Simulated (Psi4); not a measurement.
# N2 (nitrogen), step by step, part 1 of 2

We compute a geometry optimisation (singlet N2, r2SCAN-3c/def2-mTZVPP), then the energy (doublet [N2]+, U-r2SCAN-3c/def2-mTZVPP), then a structure relaxation (doublet [N2]+, U-r2SCAN-3c/def2-mTZVPP), then a single-point energy (singlet N2, r2SCAN-3c/def2-mTZVPP) of N2. 

The results are computed with Psi4 1.11.

**Experimental background.**

From NIST CCCBDB, for the gas: adiabatic ionisation energy 15.58 eV.

From Huber and Herzberg, Constants of Diatomic Molecules, for the gas: bond length 1.09769 Å.

The results are compared with them further down.

### Step 1. The molecule

N2 has 2 atoms, charge 0, and is taken as a singlet. SMILES: `N#N`. All atoms were displaced at random from a relaxed shape. The run starts from this shape.

Bond lengths: N1–N2 1.042 Å.

### Step 2. A geometry optimisation at r2SCAN-3c/def2-mTZVPP (density fitting) (run 1)

calc.dat reads:

```
memory 1600 mb

molecule mol {
  0 1
  N
  N 1 R2

  R2 = 1.042125
}


E, wfn = opt("r2scan-3c", return_wfn=True)
```

Launch:

```sh
$ psi4 -i calc.dat -o calc.out -n 1
```

calc.out, shortened:

```text
[...]
  Running in d2h symmetry.
[...]
  Nuclear repulsion =   24.881548108748966
[...]
  Multiplicity = 1
[...]
  Nalpha       = 7
  Nbeta        = 7
[...]
    Number of basis functions: 48
[...]
   @DF-RKS iter   1:  -109.42366835281794   -3.05059e-01   2.18158e-02 ADIIS/DIIS
[...]
   @DF-RKS iter   5:  -109.50679302982505   -2.04636e-12   3.26510e-09 DIIS
[...]
    Orbital Energies [Eh]
    ---------------------
    Doubly Occupied:
       1Ag   -14.261457     1B1u  -14.260000     2Ag    -1.093675
       2B1u   -0.522224     1B3u   -0.441272     1B2u   -0.441272
       3Ag    -0.394239
[...]
  @DF-RKS Final Energy:  -109.50679302982505
   => Energetics <=
    Nuclear Repulsion Energy =             23.6995471283766541
    One-Electron Energy =                -194.7021367983918481
    Two-Electron Energy =                  75.1439875433945588
    DFT Exchange-Correlation Energy =     -13.6494615100597709
    Empirical Dispersion Energy =           0.0012706068553541
    VV10 Nonlocal Energy =                  0.0000000000000000
    Total Energy =                       -109.5067930298250474
[...]
 Multipole Moments:
 ------------------------------------------------------------------------------------
     Multipole            Electronic (a.u.)      Nuclear  (a.u.)        Total (a.u.)
 ------------------------------------------------------------------------------------
 L = 1.  Multiply by 2.5417464519 to convert [e a0] to [Debye]
 Dipole X            :          0.0000000            0.0000000            0.0000000
 Dipole Y            :          0.0000000            0.0000000            0.0000000
 Dipole Z            :          0.0000000            0.0000000            0.0000000
 Magnitude           :                                                    0.0000000
[...]
  -Total Gradient:
     Atom            X                  Y                   Z
    ------   -----------------  -----------------  -----------------
       1       -0.000000000000     0.000000000000     0.000194464566
       2        0.000000000000     0.000000000000    -0.000194464566
[...]
    Final optimized geometry and variables:
    Molecular point group: d2h
    Full point group: D_inf_h
    Geometry (in Angstrom), charge = 0, multiplicity = 1:
    N
    N             1          R2
    R2        =    1.0941003717
    Psi4 run time: 0:00:09.19
[...]
```

The script printed:

```text
Optimizer: Optimization complete!
```

Run time: 10 s. Hardware: 1 thread of AMD EPYC 9R45 (Zen 5), shared host; peak memory 0.37 GiB.

Steps, from the record of the run:

| step | energy from the first frame kept (eV) | largest force (eV/Å) |
| --- | --- | --- |
| 0 | 0.0000 | 9.6695 |
| 1 | -0.2238 | 2.0199 |
| 2 | -0.2358 | 0.3336 |
| 3 | -0.2362 | 0.0575 |
| 4 | -0.2362 | 0.0100 |

After the run. Bond lengths: N1–N2 1.094 Å.

### Step 3. The doublet cation: a single-point energy at U-r2SCAN-3c/def2-mTZVPP (density fitting) (run 2)

input.dat reads:

```
memory 1600 mb

molecule {
  1 2
  N
  N 1 1.094099
  units angstrom
}

set {
  reference uks
}

energy('r2scan-3c')
```

Launch:

```sh
$ psi4 -n 1 input.dat output.dat
```

output.dat, shortened:

```text
[...]
  Running in d2h symmetry.
[...]
  Nuclear repulsion =   23.699576841611226
[...]
  Multiplicity = 2
[...]
  Nalpha       = 7
  Nbeta        = 6
[...]
    Number of basis functions: 48
[...]
   @DF-UKS iter   1:  -108.92017450586300    1.15429e-01   8.74322e-03 DIIS/ADIIS
[...]
   @DF-UKS iter   7:  -108.93325716862282   -6.11664e-10   1.14478e-07 DIIS
[...]
   @S^2 Observed:                7.541722294E-01
[...]
    Orbital Energies [Eh]
    ---------------------
    Alpha Occupied:
       1Ag   -14.752372     1B1u  -14.750915     2Ag    -1.537728
       2B1u   -0.978975     3Ag    -0.866451     1B2u   -0.855911
       1B3u   -0.855911
    Alpha Virtual:
       1B2g   -0.475378     1B3g   -0.475378     4Ag    -0.043545
       3B1u    0.032173     2B3u    0.048521     2B2u    0.048521
       5Ag     0.108839     1B1g    0.121860     6Ag     0.121860
       4B1u    0.178294     2B3g    0.186617     2B2g    0.186617
       3B3u    0.360736     3B2u    0.360736     5B1u    0.389967
       6B1u    0.416104     1Au     0.416104     3B3g    0.671860
[...]
  @DF-UKS Final Energy:  -108.93325716862282
   => Energetics <=
    Nuclear Repulsion Energy =             23.6995768416112256
    One-Electron Energy =                -188.4795924195190082
    Two-Electron Energy =                  69.0891682042149853
    DFT Exchange-Correlation Energy =     -13.2436936185933725
    Empirical Dispersion Energy =           0.0012838236633546
    VV10 Nonlocal Energy =                  0.0000000000000000
    Total Energy =                       -108.9332571686228164
[...]
 Multipole Moments:
 ------------------------------------------------------------------------------------
     Multipole            Electronic (a.u.)      Nuclear  (a.u.)        Total (a.u.)
 ------------------------------------------------------------------------------------
 L = 1.  Multiply by 2.5417464519 to convert [e a0] to [Debye]
 Dipole X            :          0.0000000            0.0000000            0.0000000
 Dipole Y            :          0.0000000            0.0000000            0.0000000
 Dipole Z            :          0.0000000            0.0000000            0.0000000
 Magnitude           :                                                    0.0000000
[...]
```

It took 4.8 s on 1 thread of AMD EPYC 9R45 (Zen 5), shared host; peak memory 0.35 GiB.

### Step 4. The doublet cation: a structure relaxation at U-r2SCAN-3c/def2-mTZVPP (density fitting) (run 3)

job.in reads:

```
memory 1.6 GB

molecule {
  1 2
  N      0.496575    -0.144972     0.150321
  N     -0.512932     0.113753    -0.182861
  symmetry c1
}

set globals {
  reference uks
}

result = optimize('r2scan-3c')
```

Launch:

```sh
$ psi4 job.in job.out -n 1
```

job.out:

```text
Psi4 1.11 release

gradient() will perform analytic gradient computation.

   => Loading Basis Set <=

    Name: DEF2-MTZVPP
    Role: ORBITAL
    Keyword: BASIS

   => R2SCAN3C: Empirical Dispersion <=

        a1 =       0.420000
        a2 =       5.650000
       alp =      16.000000
        s6 =       1.000000
        s8 =       0.000000
        s9 =       2.000000
        ga =       2.000000
        gc =       1.000000
        wf =       6.000000

         ---------------------------------------------------------
                                   SCF
                              UKS Reference
                        1 Threads,   1525 MiB Core
         ---------------------------------------------------------

  ==> Geometry <==

    Molecular point group: c1
    Full point group: D_inf_h

    Geometry (in Angstrom), charge = 1, multiplicity = 2:

       Center              X                  Y                   Z               Mass
    ------------   -----------------  -----------------  -----------------  -----------------
         N            0.547049644410     0.000000000000     0.000000000000    14.003074004430
         N           -0.547049644410     0.000000000000     0.000000000000    14.003074004430

  Running in c1 symmetry.

  Rotational constants: A = ************  B =      2.01136  C =      2.01136 [cm^-1]
  Rotational constants: A = ************  B =  60299.03189  C =  60299.03189 [MHz]
  Nuclear repulsion =   23.699570585388543

  Charge       = 1
  Multiplicity = 2
  Electrons    = 13
  Nalpha       = 7
  Nbeta        = 6

  ==> Algorithm <==

  SCF Algorithm Type is DF.
  DIIS enabled.
  MOM disabled.
  Fractional occupation disabled.
  Guess Type is SAD.
  Energy threshold   = 1.00e-08
  Density threshold  = 1.00e-08
  Integral threshold = 1.00e-12

  ==> Primary Basis <==

  Basis Set: DEF2-MTZVPP
    Blend: DEF2-MTZVPP
    Number of shells: 20
    Number of basis functions: 48
    Number of Cartesian functions: 52
    Spherical Harmonics?: true
    Max angular momentum: 2

  ==> DFT Potential <==

   => LibXC <=

    Version 7.1.2

   => Composite Functional: R2SCAN3C <=

    Deriv               =              1
    GGA                 =           TRUE
    Meta                =           TRUE

    Exchange Hybrid     =          FALSE
    MP2 Hybrid          =          FALSE

   => Exchange Functionals <=

    1.0000   XC_MGGA_X_R2SCAN

   => Correlation Functionals <=

    1.0000   XC_MGGA_C_R2SCAN

   => LibXC Density Thresholds  <==

    XC_MGGA_C_R2SCAN:  1.00E-15
    XC_MGGA_X_R2SCAN:  1.00E-11

   => Molecular Quadrature <=

    Radial Scheme          =       TREUTLER
    Pruning Scheme         =           NONE
    Nuclear Scheme         =       TREUTLER

    Blocking Scheme        =         OCTREE
    BS radius alpha        =              1
    Pruning alpha          =              1
    Radial Points          =             75
    Spherical Points       =            302
    Total Points           =          42988
    Total Blocks           =            388
    Max Points             =            255
    Max Functions          =             48
    Weights Tolerance      =       1.00E-15

   => Loading Basis Set <=

    Name: (DEF2-MTZVPP AUX)
    Role: JKFIT
    Keyword: DF_BASIS_SCF

  ==> Integral Setup <==

  DFHelper Memory: AOs need 0.003 GiB; user supplied 0.975 GiB.
  SCF_SUBTYPE=INCORE selected. In-core MEM_DF algorithm will be used.
  Using in-core AOs.

  ==> MemDFJK: Density-Fitted J/K Matrices <==

    J tasked:                   Yes
    K tasked:                    No
    wK tasked:                   No
    Memory [MiB]:               998
    Algorithm:                 Core
    Schwarz Cutoff:           1E-12
    Mask sparsity (%):       0.0868
    Fitting Condition:        1E-10

   => Auxiliary Basis Set <=

  Basis Set: (DEF2-MTZVPP AUX)
    Blend: DEF2-UNIVERSAL-JKFIT
    Number of shells: 50
    Number of basis functions: 154
    Number of Cartesian functions: 186
    Spherical Harmonics?: true
    Max angular momentum: 4

  Cached 100.0% of DFT collocation blocks in 0.143 [GiB].

  Minimum eigenvalue in the overlap matrix is 9.0891194092E-05.
  Reciprocal condition number of the overlap matrix is 1.9075367270E-05.
    Using symmetric orthogonalization.

  ==> Pre-Iterations <==

  SCF Guess: Superposition of Atomic Densities via on-the-fly atomic UHF (no occupation information).

   -------------------------
    Irrep   Nso     Nmo
   -------------------------
     A         48      48
   -------------------------
    Total      48      48
   -------------------------

  ==> Iterations <==

                           Total Energy        Delta E     RMS |[F,P]|

   @DF-UKS iter SAD:  -109.03560321856382   -1.09036e+02   0.00000e+00
   @DF-UKS iter   1:  -108.92017454436514    1.15429e-01   3.62474e-03 ADIIS/DIIS
   @DF-UKS iter   2:  -108.93162787663825   -1.14533e-02   1.36360e-03 ADIIS/DIIS
   @DF-UKS iter   3:  -108.93318609340977   -1.55822e-03   2.74363e-04 ADIIS/DIIS
   @DF-UKS iter   4:  -108.93325503862383   -6.89452e-05   4.93472e-05 DIIS
   @DF-UKS iter   5:  -108.93325715088312   -2.11226e-06   5.28323e-06 DIIS
   @DF-UKS iter   6:  -108.93325718740557   -3.65225e-08   6.00705e-07 DIIS
   @DF-UKS iter   7:  -108.93325718801718   -6.11607e-10   4.75488e-08 DIIS
   @DF-UKS iter   8:  -108.93325718802075   -3.56692e-12   1.18592e-08 DIIS
   @DF-UKS iter   9:  -108.93325718801931    1.43530e-12   4.19926e-08 DIIS
   @DF-UKS iter  10:  -108.93325718802095   -1.63425e-12   2.96303e-10 DIIS
  Energy and wave function converged.

  ==> Post-Iterations <==

[... 5 lines left out ...]
   @Spin Contamination Metric:   4.172230487E-03
[... 1 line left out ...]
   @S^2 Observed:                7.541722305E-01
[... 1 line left out ...]
   @S   Observed:                5.000000000E-01
[... 38 lines left out ...]
  @DF-UKS Final Energy:  -108.93325718802095
[... 4 lines left out ...]
    One-Electron Energy =                -188.4795796565719002
[... 1 line left out ...]
    DFT Exchange-Correlation Energy =     -13.2436930391937917
[... 1 line left out ...]
    VV10 Nonlocal Energy =                  0.0000000000000000
[... 24 lines left out ...]
 Dipole X            :          0.0000000            0.0000000            0.0000000
[... 1 line left out ...]
 Dipole Z            :          0.0000000            0.0000000            0.0000000
[... 104 lines left out ...]
	                                 ==> Convergence Check <==
[... 6 lines left out ...]
	   Step    Total Energy     Delta E     Max Force     RMS Force      Max Disp      RMS Disp   ~
[... 96 lines left out ...]
                           Total Energy        Delta E     RMS |[F,P]|
[... 2 lines left out ...]
   @DF-UKS iter   1:  -108.93362780482686   -1.90784e-02   1.50152e-04 ADIIS/DIIS
[... 1 line left out ...]
   @DF-UKS iter   3:  -108.93365162117662   -6.94714e-06   2.76691e-06 DIIS
[... 1 line left out ...]
   @DF-UKS iter   5:  -108.93365162631657   -3.00986e-10   7.65609e-08 DIIS
[... 1 line left out ...]
  Energy and wave function converged.
[... 9 lines left out ...]
   @S^2 Expected:                7.500000000E-01
[... 1 line left out ...]
   @S   Expected:                5.000000000E-01
[... 2 lines left out ...]
    Final Occupation by Irrep:
[... 10 lines left out ...]
    Nuclear Repulsion Energy =             23.4804260831136276
[... 1 line left out ...]
    Two-Electron Energy =                  68.8842007832422354
[... 1 line left out ...]
    Empirical Dispersion Energy =           0.0013245299308680
[... 1 line left out ...]
    Total Energy =                       -108.9336516263218755
[... 24 lines left out ...]
 Dipole Y            :          0.0000000            0.0000000            0.0000000
[... 40 lines left out ...]
    Weights Tolerance      =       1.00E-15
[... 35 lines left out ...]
	Measures of convergence in internal coordinates in au.
[... 6 lines left out ...]
	  Convergence Criteria     1.00e-06 *    3.00e-04 *             o    1.20e-03 *             o
[... 65 lines left out ...]
   @DF-UKS iter   0:  -108.92998790457793   -1.08930e+02   1.76122e-04
[... 1 line left out ...]
   @DF-UKS iter   2:  -108.93366279159768   -6.20143e-07   1.72194e-05 DIIS
[... 1 line left out ...]
   @DF-UKS iter   4:  -108.93366304649872    9.56078e-10   1.15470e-06 DIIS
[... 1 line left out ...]
   @DF-UKS iter   6:  -108.93366304769967   -1.90852e-10   1.29887e-08 DIIS
[... 1 line left out ...]
  Energy and wave function converged.
[... 1 line left out ...]
  ==> Post-Iterations <==

   Electrons on quadrature grid:
      Nalpha   =    6.9999999315 ; deviation = -6.850e-08
      Nbeta    =    5.9999999545 ; deviation = -4.546e-08
      Ntotal   =   12.9999998860 ; deviation = -1.140e-07

   @Spin Contamination Metric:   4.304234462E-03
   @S^2 Expected:                7.500000000E-01
   @S^2 Observed:                7.543042345E-01
   @S   Expected:                5.000000000E-01
   @S   Observed:                5.000000000E-01

    Orbital Energies [Eh]
    ---------------------

    Alpha Occupied:

       1A    -14.754516     2A    -14.753234     3A     -1.529595
       4A     -0.981451     5A     -0.865462     6A     -0.851063
       7A     -0.851063

    Alpha Virtual:

       8A     -0.480678     9A     -0.480678    10A     -0.043845
      11A      0.027132    12A      0.049571    13A      0.049571
      14A      0.109398    15A      0.121964    16A      0.121965
[... 10 lines of this table left out ...]
      47A     30.694267    48A     31.245163

    Beta Occupied:

       1A    -14.739272     2A    -14.738016     3A     -1.501983
       4A     -0.898227     5A     -0.838170     6A     -0.838170

    Beta Virtual:

       7A     -0.749933     8A     -0.451779     9A     -0.451779
      10A     -0.027248    11A      0.016469    12A      0.050750
      13A      0.050750    14A      0.112463    15A      0.124050
[... 10 lines of this table left out ...]
      46A      4.299203    47A     30.697362    48A     31.248796

    Final Occupation by Irrep:
              A
    DOCC [     6 ]
    SOCC [     1 ]
    NA   [     7 ]
    NB   [     6 ]

  @DF-UKS Final Energy:  -108.93366304769971

   => Energetics <=

    Nuclear Repulsion Energy =             23.4389831585927233
    One-Electron Energy =                -187.9908450342941819
    Two-Electron Energy =                  68.8454061739172545
    DFT Exchange-Correlation Energy =     -13.2285396893522158
    Empirical Dispersion Energy =           0.0013323434367170
    VV10 Nonlocal Energy =                  0.0000000000000000
    Total Energy =                       -108.9336630476997101

  UHF NO Occupations:
  HONO-2 :    5  A 1.9998650
  HONO-1 :    6  A 1.9982459
  HONO-0 :    7  A 1.0000000
  LUNO+0 :    8  A 0.0017541
  LUNO+1 :    9  A 0.0001350
  LUNO+2 :   10  A 0.0001350
  LUNO+3 :   11  A 0.0001284

Computation Completed

Properties will be evaluated at   0.000000,   0.000000,   0.000000 [a0]

Properties computed using the SCF density matrix

 Multipole Moments:

 ------------------------------------------------------------------------------------
     Multipole            Electronic (a.u.)      Nuclear  (a.u.)        Total (a.u.)
 ------------------------------------------------------------------------------------

 L = 1.  Multiply by 2.5417464519 to convert [e a0] to [Debye]
 Dipole X            :          0.0000000            0.0000000            0.0000000
 Dipole Y            :          0.0000000            0.0000000            0.0000000
 Dipole Z            :          0.0000000            0.0000000            0.0000000
 Magnitude           :                                                    0.0000000

 ------------------------------------------------------------------------------------

	total time  =          2 seconds =       0.03 minutes

         ------------------------------------------------------------
                                   SCF GRAD
         ------------------------------------------------------------

  ==> Geometry <==

    Molecular point group: c1
    Full point group: D_inf_h

    Geometry (in Angstrom), charge = 1, multiplicity = 2:

       Center              X                  Y                   Z               Mass
    ------------   -----------------  -----------------  -----------------  -----------------
         N            0.553131574595     0.000000000000     0.000000000000    14.003074004430
         N           -0.553131574595     0.000000000000     0.000000000000    14.003074004430

  Nuclear repulsion =   23.438983158592723

   => Molecular Quadrature <=

    Radial Scheme          =       TREUTLER
    Pruning Scheme         =           NONE
    Nuclear Scheme         =       TREUTLER

    Blocking Scheme        =         OCTREE
    BS radius alpha        =              1
    Pruning alpha          =              1
    Radial Points          =             75
    Spherical Points       =            302
    Total Points           =          42988
    Total Blocks           =            388
    Max Points             =            255
    Max Functions          =             48
    Weights Tolerance      =       1.00E-15

  -Total Gradient:
     Atom            X                  Y                   Z
    ------   -----------------  -----------------  -----------------
       1       -0.000251014593    -0.000000000000     0.000000000000
       2        0.000251014592     0.000000000000     0.000000000000

	total time  =          0 seconds =       0.00 minutes

    			-----------------------------------------

    			 OPTKING 3.0: for geometry optimizations

    			        with contributions from

    			-----------------------------------------

	                            ===> Fragment 1 <==

	 Z (Atomic Numbers)          Masses                          Geom
	       7.000000            14.003074          1.04526719  0.00000000  0.00000000
	       7.000000            14.003074         -1.04526719  0.00000000  0.00000000

	 - Coordinate -           - BOHR/RAD -       - ANG/DEG -
	 R(1,2)           =         2.090534           1.106263

	        --- Internal Coordinate Step in ANG or DEG, aJ/ANG or AJ/DEG ---
	-------------------------------------------------------------------------------
	           Coordinate      Previous         Force          Change          New
	           ----------      --------        ------          ------        ------
	               R(1,2)       1.10626        0.00207        0.00009       1.10635
	-------------------------------------------------------------------------------

	                                 ==> Convergence Check <==

	Measures of convergence in internal coordinates in au.

	Criteria marked as inactive (o), active & met (*), and active & unmet ( ).

	----------------------------------------------------------------------------------------------
	   Step    Total Energy     Delta E     Max Force     RMS Force      Max Disp      RMS Disp
	----------------------------------------------------------------------------------------------
	  Convergence Criteria     1.00e-06 *    3.00e-04 *             o    1.20e-03 *             o
	----------------------------------------------------------------------------------------------
	     3    -108.93366305   -1.14e-05      2.51e-04 *    2.51e-04 o    1.65e-04 *    1.65e-04 o  ~
	----------------------------------------------------------------------------------------------

Next Geometry in Ang
	Fragment 1 (Ang)

	    N   0.5531751469   0.0000000000   0.0000000000
	    N  -0.5531751469   0.0000000000   0.0000000000

    Final optimized geometry and variables:
    Molecular point group: c1
    Full point group: D_inf_h

    Geometry (in Angstrom), charge = 1, multiplicity = 2:

    N            0.553131574595     0.000000000000     0.000000000000
    N           -0.553131574595     0.000000000000     0.000000000000

    Psi4 run time: 0:00:09.16

[set-up sections that repeat, and orbital energies of the middle runs, are left out above]
```

On the terminal:

```text
Optimizer: Optimization complete!
```

Run time: 11 s. Hardware: 1 thread of AMD EPYC 9R45 (Zen 5), shared host; peak memory 0.37 GiB.

Steps, from the record of the run:

```csv
step,energy from the first frame kept (eV),largest force (eV/Å)
0,0.0000,1.8146
1,-0.0107,0.2913
2,-0.0110,0.0129
```

After the run. Bond lengths: N1–N2 1.106 Å.

(Continued in part 2 of 2.)
